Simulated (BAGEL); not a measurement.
# PBE0/aug-cc-pVDZ (density fitting with qzvpp-jkfit) run of SiH3Cl (chlorosilane)

What is the energy change on altering one bond length of SiH3Cl (chlorosilane) at PBE0/aug-cc-pVDZ (density fitting with qzvpp-jkfit)? 

The results are computed with BAGEL 1.2.2.

19 further runs of the same task are left out: 4 that didn't finish, 15 set aside as unsound or not needed.

**Experimental background.**

NIST CCCBDB quotes, for the gas: dipole moment 1.31 D.

The runs below are set against these values where they give the same quantity.

## Step 1: The structure to begin with

SiH3Cl: 5 atoms, total charge 0, spin state singlet. As SMILES, `[SiH3]Cl`. Geometry: relaxed at PBE0-D4/def2-TZVP.

Bond lengths: Si1–Cl2 2.054 Å, Si1–H3 1.481 Å, Si1–H4 1.481 Å, Si1–H5 1.481 Å. Angles: Cl2–Si1–H3 108.5°, Cl2–Si1–H4 108.5°, Cl2–Si1–H5 108.5°, H3–Si1–H4 110.4°, H3–Si1–H5 110.4°, H4–Si1–H5 110.4°.

## Step 2: The energy at PBE0/aug-cc-pVDZ (density fitting with qzvpp-jkfit)

input.json

```json
{ "bagel" : [

{
  "title" : "molecule",
  "basis" : "aug-cc-pvdz.json",
  "df_basis" : "qzvpp-jkfit",
  "angstrom" : true,
  "geometry" : [
    { "atom" : "Si", "xyz" : [      -0.112000,       0.018600,      -0.030900 ] },
    { "atom" : "Cl", "xyz" : [       1.838300,      -0.513500,       0.329900 ] },
    { "atom" : "H", "xyz" : [      -0.950900,      -0.488300,       1.079100 ] },
    { "atom" : "H", "xyz" : [      -0.534700,      -0.585700,      -1.314900 ] },
    { "atom" : "H", "xyz" : [      -0.190800,       1.495400,      -0.104700 ] }
  ]
},

{ "title" : "ks", "xc_func" : "pbe0" },

{ "title" : "print", "file" : "orbitals.molden", "orbitals" : true }

]}
```

The basis set aug-cc-pVDZ is read from a file made from the Basis Set Exchange's data (not shown).

Launch:

```bash
$ BAGEL_NUM_THREADS=1 BAGEL input.json > input.out
```

Output:

```text
* using 1 threads per process

  ===============================================================
  ===============================================================

  *** Geometry ***

  { "atom" : "Si", "xyz" : [     -0.211649,      0.035149,     -0.058393 ] },
  { "atom" : "Cl", "xyz" : [      3.473884,     -0.970374,      0.623421 ] },
  { "atom" : "H", "xyz" : [     -1.796941,     -0.922753,      2.039203 ] },
  { "atom" : "H", "xyz" : [     -1.010437,     -1.106813,     -2.484801 ] },
  { "atom" : "H", "xyz" : [     -0.360560,      2.825896,     -0.197854 ] },

  Number of auxiliary basis functions:      310

  Since a DF basis is specified, we compute 2- and 3-index integrals:
    o Being stored without compression. Storage requirement is 0.016 GB

  Number of basis functions:       81
  Number of electrons      :       34

    * METHOD: MOLECULE                             0.10

  *** Kohn-Sham DFT ***

    * Removing 7024 points whose weight is below 1.00e-10
    * Grid points: 67506

  === Nuclear Repulsion ===
    86.3372182166

       - DIIS with orbital gradients will be used.

  === KS iteration (pbe0 / aug-cc-pvdz.json) ===
      0       -732.55974231          0.10822936           0.20
      1       -732.28920539          0.09584134           0.19
      2       -731.00513690          0.07982457           0.18
      3       -746.56976451          0.09350696           0.19
      4       -750.86726022          0.02833475           0.19
      5       -751.19086756          0.01230826           0.18
      6       -751.24824694          0.00510415           0.18
      7       -751.25550698          0.00140414           0.18
      8       -751.25622137          0.00030629           0.18
      9       -751.25627021          0.00002220           0.18
     10       -751.25627050          0.00000334           0.18
     11       -751.25627051          0.00000043           0.18
     12       -751.25627051          0.00000004           0.18
     13       -751.25627051          0.00000001           0.18
     14       -751.25627051          0.00000001           0.18
    * SCF iteration converged.

    * Permanent dipole moment:
           (    0.521100,    -0.142225,     0.096461) a.u.

    * METHOD: KS                                   3.07

    * METHOD: PRINT                                0.02

  ===============================================================
```

It took 3.3 s on 1 thread of Arm Neoverse V1, shared host; peak memory 0.27 GiB.

## Step 3: The distorted shape at the same level

dft.json

```json
{ "bagel" : [

{
  "title" : "molecule",
  "basis" : "aug-cc-pvdz.json",
  "df_basis" : "qzvpp-jkfit",
  "angstrom" : true,
  "geometry" : [
    { "atom" : "Si", "xyz" : [   -0.017442,   -1.753530,    0.057658 ] },
    { "atom" : "Cl", "xyz" : [    1.932858,   -2.285630,    0.418458 ] },
    { "atom" : "H", "xyz" : [   -0.856342,   -2.260430,    1.167658 ] },
    { "atom" : "H", "xyz" : [   -0.440142,   -2.357830,   -1.226342 ] },
    { "atom" : "H", "xyz" : [   -0.190800,    1.495400,   -0.104700 ] }
  ]
},
{ "title" : "ks", "xc_func" : "pbe0" },
{ "title" : "print", "file" : "orbitals.molden", "orbitals" : true }

]}
```

The basis set aug-cc-pVDZ is read from a file made from the Basis Set Exchange's data (not shown).

Launch:

```bash
$ BAGEL_NUM_THREADS=1 BAGEL dft.json > dft.out
```

Output:

```text
* using 1 threads per process

  ===============================================================
  ===============================================================

  *** Geometry ***

  { "atom" : "Si", "xyz" : [     -0.032961,     -3.313691,      0.108958 ] },
  { "atom" : "Cl", "xyz" : [      3.652572,     -4.319215,      0.790771 ] },
  { "atom" : "H", "xyz" : [     -1.618252,     -4.271594,      2.206554 ] },
  { "atom" : "H", "xyz" : [     -0.831748,     -4.455653,     -2.317451 ] },
  { "atom" : "H", "xyz" : [     -0.360560,      2.825896,     -0.197854 ] },

  Number of auxiliary basis functions:      310

  Since a DF basis is specified, we compute 2- and 3-index integrals:
    o Being stored without compression. Storage requirement is 0.016 GB

  Number of basis functions:       81
  Number of electrons      :       34

    * METHOD: MOLECULE                             0.09

  *** Kohn-Sham DFT ***

    * Removing 6131 points whose weight is below 1.00e-10
    * Grid points: 68399

  === Nuclear Repulsion ===
    82.3809961445

       - DIIS with orbital gradients will be used.

  === KS iteration (pbe0 / aug-cc-pvdz.json) ===
      0       -732.17393085          0.09413627           0.19
      1       -732.99115173          0.08658542           0.18
      2       -731.60840803          0.07960247           0.18
      3       -749.50668004          0.05472510           0.18
      4       -750.62116681          0.02869152           0.18
      5       -750.75478796          0.01823331           0.18
      6       -750.95139104          0.01553332           0.18
      7       -751.05456881          0.00933423           0.18
      8       -751.06693171          0.00602967           0.18
      9       -751.09002105          0.00151688           0.18
     10       -751.09107379          0.00070016           0.18
     11       -751.09139074          0.00010842           0.18
     12       -751.09139683          0.00003346           0.18
     13       -751.09139744          0.00000642           0.18
     14       -751.09139745          0.00000274           0.18
     15       -751.09139746          0.00000052           0.18
     16       -751.09139746          0.00000019           0.18
     17       -751.09139746          0.00000003           0.18
     18       -751.09139746          0.00000001           0.18
     19       -751.09139746          0.00000001           0.18
    * SCF iteration converged.

    * Permanent dipole moment:
           (    0.293882,     0.892062,     0.014842) a.u.

    * METHOD: KS                                   3.86

    * METHOD: PRINT                                0.02

  ===============================================================
```

It took 4.2 s on 1 thread of Arm Neoverse V1, shared host; peak memory 0.27 GiB.

## Step 4: Results

At PBE0/aug-cc-pVDZ (density fitting with qzvpp-jkfit):

| quantity | value |
| --- | --- |
| first shape: total energy | -751.25627 Eh |
| first shape: dipole moment | 1.39 D |
| first shape: HOMO energy | -9.02 eV |
| first shape: LUMO energy | -0.42 eV |
| first shape: HOMO–LUMO gap | 8.60 eV |
| distorted shape: total energy | -751.09140 Eh |
| distorted shape: dipole moment | 2.39 D |
| distorted shape: HOMO energy | -6.73 eV |
| distorted shape: LUMO energy | -4.06 eV |
| distorted shape: HOMO–LUMO gap | 2.68 eV |
| energy change with the Si1–H5 bond stretched from 1.481 to 3.258 Å | 4.486 eV |

In words: One bond (distorted shape) is far stretched, which a spin-restricted single reference describes badly; a broken-symmetry solution may lie lower. With the Si1–H5 bond stretched from 1.481 to 3.258 Å the energy rises by 4.49 eV (433 kJ/mol). The first shape isn't relaxed at this level, so the change isn't measured from a minimum. A restricted reference can't describe the breaking bond well at this length. The measured dipole moment is 1.31 D (NIST CCCBDB); the computed value is 0.08 D (6 %) too high.
